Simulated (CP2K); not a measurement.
# C2H4O2 (glycolaldehyde): Pade/SZV-MOLOPT-SR-GTH (core potential)

Aim: the vertical electron affinity of C2H4O2 (glycolaldehyde) at Pade/SZV-MOLOPT-SR-GTH (core potential), from 2 runs. 

Program for the calculation: CP2K 2026.2.

**Experimental background.**

Glycolaldehyde, HOCH₂–CHO, is held in its most stable form by an internal hydrogen bond from the hydroxyl group to the carbonyl oxygen, which closes a five-membered ring with a planar heavy-atom frame.

The geometry is probed most sharply by the rotational constants of four deuterated species, obtained by submillimetre-wave spectroscopy of the gas at room temperature and about 1.5 Pa. In the ground vibrational state, A, B and C are 17490.682, 6499.726 and 4882.948 MHz for CH₂OD–CHO; 16987.804, 6385.431 and 4843.812 MHz for CHDOH–CHO; 17150.997, 6362.875 and 4778.922 MHz for CH₂OH–CDO; and 15862.454, 6233.231 and 4663.584 MHz for CHDOH–CDO [1]. The fit uncertainties are about 0.0002 MHz or less [1]. The differences between the sets are isotopic, so each must be compared with a calculation using the matching masses. In the CHD species, either position of the deuterium gives the same constants, since the two forms are mirror images. Vibrational averaging separates all these constants from equilibrium ones by far more than the fit uncertainties, typically by up to about 1%.

The charge distribution is represented by a total dipole moment of 2.34 ± 0.01 D for the monomer, a microwave value quoted from earlier work [2].

The hydrogen bond shows directly in the O–H stretching fundamental, at 3549 cm⁻¹ in the infrared spectrum of the monomer cooled in a supersonic helium expansion [2]. At low concentration this is the only peak seen in that region, dimer peaks appearing at lower wavenumber as the concentration rises [2]. Anharmonicity places the fundamental roughly 5% below a harmonic wavenumber.

The soft motions of the ring are known from microwave estimates, also quoted from earlier work: 195 ± 30 cm⁻¹ for the puckering mode ν₁₈ (A″), 260 ± 40 cm⁻¹ for the hydrogen-bond breathing mode ν₁₂ (A′), and about 313 cm⁻¹ for ν₁₇ (A″), the mode closest to a hydrogen-bond libration [2]. The error ranges of the first two just overlap.

Sources

[1] "The submillimeter spectrum of deuterated glycolaldehydes" (2012, arXiv:1203.0899)
[2] "Molecular Recognition in Glycolaldehyde, the Simplest Sugar: Two Isolated Hydrogen Bonds Win Over One Cooperative Pair" (2012, doi:10.1002/open.201200031)

This is context; the session makes no direct comparison.

## 1. Starting point

C2H4O2: 8 atoms, total charge 0, spin state singlet. As SMILES, `O=CCO`. The coordinates come from a PBE0-D4/def2-TZVP relaxation. This is one conformer, not always the lowest.

Bond lengths: O1–C2 1.203 Å, C2–C3 1.497 Å, C3–O4 1.387 Å, C2–H5 1.108 Å, C3–H6 1.102 Å, C3–H7 1.102 Å, O4–H8 0.969 Å. Angles: O1–C2–C3 121.7°, C2–C3–O4 112.2°, O1–C2–H5 121.6°, C3–C2–H5 116.7°, C2–C3–H6 107.5°, C2–C3–H7 107.6°, O4–C3–H6 111.6°, O4–C3–H7 111.6°, C3–O4–H8 105.9°, H6–C3–H7 106.0°.

## 2. The energy at Pade/SZV-MOLOPT-SR-GTH (core potential)

File molecule.xyz:

```xyz
8

O     -0.677400    -0.184900    -1.577900
C      0.186000     0.292000    -0.889600
C      0.244700     0.041200     0.584700
O     -0.787900    -0.777200     1.017500
H      0.977600     0.938900    -1.315800
H      1.230800    -0.397100     0.808100
H      0.225200     1.020400     1.089600
H     -1.306900    -0.990500     0.227600
```

File qs.inp:

```
&GLOBAL
  PROJECT_NAME qs
  RUN_TYPE ENERGY
  PRINT_LEVEL MEDIUM
&END GLOBAL
&FORCE_EVAL
  METHOD QS
  &DFT
    BASIS_SET_FILE_NAME BASIS_MOLOPT
    POTENTIAL_FILE_NAME GTH_POTENTIALS
    CHARGE 0
    MULTIPLICITY 1
    &QS
      METHOD GPW
      EPS_DEFAULT 1.0E-10
    &END QS
    &MGRID
      CUTOFF 400
      REL_CUTOFF 50
      NGRIDS 4
    &END MGRID
    &POISSON
      PERIODIC NONE
      POISSON_SOLVER WAVELET
    &END POISSON
    &SCF
      SCF_GUESS ATOMIC
      EPS_SCF 1.0E-06
      MAX_SCF 50
      &OT ON
        MINIMIZER DIIS
        PRECONDITIONER FULL_ALL
      &END OT
      &OUTER_SCF
        EPS_SCF 1.0E-06
        MAX_SCF 8
      &END OUTER_SCF
    &END SCF
    &XC
      &XC_FUNCTIONAL PADE
      &END XC_FUNCTIONAL
    &END XC
    &PRINT
      &MOMENTS
        PERIODIC F
        REFERENCE COM
        MAX_MOMENT 1
      &END MOMENTS
      &MO_CUBES
        NLUMO 1
        NHOMO -1
        WRITE_CUBE F
      &END MO_CUBES
      &HIRSHFELD OFF
      &END HIRSHFELD
    &END PRINT
  &END DFT
  &SUBSYS
    &CELL
      ABC [angstrom] 12.7 12.7 12.7
      PERIODIC NONE
    &END CELL
    &TOPOLOGY
      COORD_FILE_NAME molecule.xyz
      COORD_FILE_FORMAT XYZ
      &CENTER_COORDINATES
      &END CENTER_COORDINATES
    &END TOPOLOGY
    &KIND O
      BASIS_SET SZV-MOLOPT-SR-GTH-q6
      POTENTIAL GTH-PADE-q6
    &END KIND
    &KIND C
      BASIS_SET SZV-MOLOPT-SR-GTH-q4
      POTENTIAL GTH-PADE-q4
    &END KIND
    &KIND H
      BASIS_SET SZV-MOLOPT-SR-GTH-q1
      POTENTIAL GTH-PADE-q1
    &END KIND
  &END SUBSYS
&END FORCE_EVAL
```

On the command line:

```
$ OMP_NUM_THREADS=1 cp2k.psmp -i qs.inp > qs.out 2>&1
```

The log of the run:

```text
CP2K| version string:                                       CP2K version 2026.2
[...]
 GLOBAL| Method name                                                        CP2K
[...]
 GLOBAL| Run type                                                         ENERGY
[...]
 DFT| Spin restricted Kohn-Sham (RKS) calculation                            RKS
 DFT| Multiplicity                                                             1
[...]
 DFT| Charge                                                                   0
[...]
 FUNCTIONAL| PADE:
 QS| Method:                                                                 GPW
[...]
 QS| Density cutoff [a.u.]:                                                200.0
[...]
 QS| Relative density cutoff [a.u.]:                                        25.0
[...]
                             - Atoms:                                          8
[...]
                             - Spherical basis functions:                     20
[...]
 Number of electrons:                                                         24
[...]
     1 OT DIIS     0.15E+00    2.2     0.34884903       -43.7080964471 -4.37E+01
[...]
    29 OT DIIS     0.15E+00    1.6     0.00000095       -45.4999604290 -1.92E-11
  *** SCF run converged in    29 steps ***
[...]
  Overlap energy of the core charge distribution:               0.00000245854573
  Self energy of the core charge distribution:               -113.54377808654186
  Core Hamiltonian energy:                                     34.10290547282074
  Hartree energy:                                              45.65185426672433
  Exchange-correlation energy:                                -11.71094454055977
  Total energy:                                               -45.49996042901083
[...]
                     Mulliken Population Analysis
 #  Atom  Element  Kind  Atomic population                           Net charge
       1     O        1          6.418019                             -0.418019
       2     C        2          3.809249                              0.190751
       3     C        2          4.059982                             -0.059982
       4     O        1          6.580342                             -0.580342
       5     H        3          0.854494                              0.145506
       6     H        3          0.831013                              0.168987
       7     H        3          0.830982                              0.169018
       8     H        3          0.615918                              0.384082
 # Total charge                             24.000000                 -0.000000
[...]
  Dipole moment [Debye]
    X=  0.2479861E+01 Y=  0.1741995E+01 Z=  0.7828276E-01  Total=      3.0315648
[...]
 HOMO - LUMO gap [eV] :    3.602032
 ENERGY| Total FORCE_EVAL ( QS ) energy [hartree]            -45.499960429010834
[...]
```

It took 52 s on 1 thread of Arm Neoverse V2, shared host; peak memory 1.3 GiB.

## 3. The doublet anion at the same level

File qs.inp:

```
&GLOBAL
    PROJECT qs
    RUN_TYPE ENERGY
    PRINT_LEVEL MEDIUM
&END GLOBAL

&FORCE_EVAL
    METHOD QUICKSTEP
    &DFT
        BASIS_SET_FILE_NAME BASIS_MOLOPT
        POTENTIAL_FILE_NAME GTH_POTENTIALS
        CHARGE -1
        MULTIPLICITY 2
        SPIN_POLARIZED T
        &QS
            METHOD GPW
            EPS_DEFAULT 1.0E-10
        &END QS
        &MGRID
            CUTOFF 400
            REL_CUTOFF 50
            NGRIDS 4
        &END MGRID
        &POISSON
            PERIODIC NONE
            POISSON_SOLVER WAVELET
        &END POISSON
        &SCF
            SCF_GUESS ATOMIC
            EPS_SCF 1.0E-06
            MAX_SCF 50
            &OT ON
                MINIMIZER DIIS
                PRECONDITIONER FULL_ALL
            &END OT
            &OUTER_SCF
                EPS_SCF 1.0E-06
                MAX_SCF 10
            &END OUTER_SCF
        &END SCF
        &XC
            &XC_FUNCTIONAL PADE
            &END XC_FUNCTIONAL
        &END XC
        &PRINT
            &MOMENTS
                PERIODIC F
                REFERENCE COM
                MAX_MOMENT 1
            &END MOMENTS
            &MO_CUBES
                NLUMO 1
                NHOMO -1
                WRITE_CUBE F
            &END MO_CUBES
            &HIRSHFELD OFF
            &END HIRSHFELD
        &END PRINT
    &END DFT
    &SUBSYS
        &CELL
            ABC [angstrom] 12.7 12.7 12.7
            PERIODIC NONE
        &END CELL
        &COORD
            UNIT bohr
            O     -1.2801005    -0.3494104    -2.9817989
            C      0.3514891     0.5518000    -1.6811004
            C      0.4624160     0.0778567     1.1049229
            O     -1.4889152    -1.4686951     1.9227963
            H      1.8473963     1.7742639    -2.4865016
            H      2.3258749    -0.7504102     1.5270877
            H      0.4255663     1.9282765     2.0590456
            H     -2.4696831    -1.8717737     0.4301017
        &END COORD
        &TOPOLOGY
            &CENTER_COORDINATES
            &END CENTER_COORDINATES
        &END TOPOLOGY
        &KIND O
            BASIS_SET SZV-MOLOPT-SR-GTH-q6
            POTENTIAL GTH-PADE-q6
        &END KIND
        &KIND C
            BASIS_SET SZV-MOLOPT-SR-GTH-q4
            POTENTIAL GTH-PADE-q4
        &END KIND
        &KIND H
            BASIS_SET SZV-MOLOPT-SR-GTH-q1
            POTENTIAL GTH-PADE-q1
        &END KIND
    &END SUBSYS
&END FORCE_EVAL
```

On the command line:

```
$ OMP_NUM_THREADS=1 cp2k.psmp qs.inp > qs.out
```

The log of the run, shortened:

```text
CP2K| version string:                                       CP2K version 2026.2
[...]
 GLOBAL| Method name                                                        CP2K
[...]
 GLOBAL| Run type                                                         ENERGY
[...]
 DFT| Spin unrestricted (spin-polarized) Kohn-Sham calculation               UKS
 DFT| Multiplicity                                                             2
[...]
 DFT| Charge                                                                  -1
[...]
 FUNCTIONAL| PADE:
 QS| Method:                                                                 GPW
[...]
 QS| Density cutoff [a.u.]:                                                200.0
[...]
 QS| Relative density cutoff [a.u.]:                                        25.0
[...]
                             - Atoms:                                          8
[...]
                             - Spherical basis functions:                     20
[...]
 Number of electrons:                                                         13
[...]
     1 OT DIIS     0.15E+00    2.7     0.16940730       -43.3819153542 -4.34E+01
[...]
    32 OT DIIS     0.15E+00    2.2     0.00000087       -45.3847285939 -8.56E-11
  *** SCF run converged in    32 steps ***
[...]
  Overlap energy of the core charge distribution:               0.00000245854561
  Self energy of the core charge distribution:               -113.54377808654186
  Core Hamiltonian energy:                                     35.97127048342043
  Hartree energy:                                              44.50862155904017
  Exchange-correlation energy:                                -12.32084500841085
  Total energy:                                               -45.38472859394651
[...]
                     Mulliken Population Analysis
 #  Atom  Element  Kind  Atomic population (alpha,beta) Net charge  Spin moment
       1     O        1         3.535213     3.144970    -0.680183     0.390244
       2     C        2         2.352843     1.731444    -0.084286     0.621399
       3     C        2         2.020252     2.058214    -0.078466    -0.037962
       4     O        1         3.319832     3.320901    -0.640733    -0.001069
[...]
  Dipole moment [Debye]
    X=  0.9972710E+00 Y=  0.2492602E+00 Z=  0.2301628E+01  Total=      2.5207485
[...]
 HOMO - LUMO gap [eV] :    5.817839
 ENERGY| Total FORCE_EVAL ( QS ) energy [hartree]            -45.384728593946505
[...]
```

It took 77 s on 1 thread of Arm Neoverse V2, shared host; peak memory 1.4 GiB.

## 4. Outcome

At Pade/SZV-MOLOPT-SR-GTH (core potential):

| quantity | value |
| --- | --- |
| singlet C2H4O2: total energy | -45.49996 Eh |
| singlet C2H4O2: dipole moment | 3.03 D |
| singlet C2H4O2: HOMO energy | -5.74 eV |
| singlet C2H4O2: LUMO energy | -2.14 eV |
| singlet C2H4O2: HOMO–LUMO gap | 3.60 eV |
| doublet anion: total energy | -45.38473 Eh |
| doublet anion: HOMO energy (highest over α and β) | 8.58 eV |
| doublet anion: LUMO energy (lowest over α and β) | 10.20 eV |
| doublet anion: ⟨S²⟩ | 0.751 |
| vertical electron affinity (to the doublet anion) | -3.136 eV |

The anion lies 3.14 eV (303 kJ/mol) above the neutral: the electron isn't bound at this level, and such a value depends on the basis. Without diffuse functions anions come out too high. In a minimal basis such a difference can be off by several eV, whatever the method. The HOMO (doublet anion) lies at positive energy, 8.58 eV; only total energies tell whether the electron is bound.
